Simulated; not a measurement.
Cubic perovskite SrTiO3 (cubic form, which distorts at low temperature), treated with PBE (PAW).

Run with plane-wave cutoff 520 eV, 10×10×10 k mesh, Fermi–Dirac smearing 0.01 eV, no spin polarisation, scalar-relativistic PAW data made under PBE.

Response to compression and expansion:

```csv
V (Å³/atom),P (GPa),direct gap at Γ (eV),smallest gap on the k mesh (eV)
11.467,12.07,2.278,1.959
11.711,7.61,2.253,1.920
11.955,3.60,2.228,1.880
12.199,0.00,2.200,1.841
12.443,-3.22,2.171,1.802
12.687,-6.12,2.141,1.764
12.931,-8.72,2.111,1.726
```

The fundamental gap (1.84 eV at the equilibrium volume, with added k points) lies elsewhere than Γ–Γ.

Measured, for comparison: band gap 3.59 eV (zero-point renormalisation of 336 meV (experimental, the table's column) added back, indirect; as tabulated in Miglio et al. (2020), arXiv:2011.12765).

Note: the relaxation could not lower the start's symmetry, so the cell can be a saddle point above a distorted one.

Spin–orbit coupling is not included.
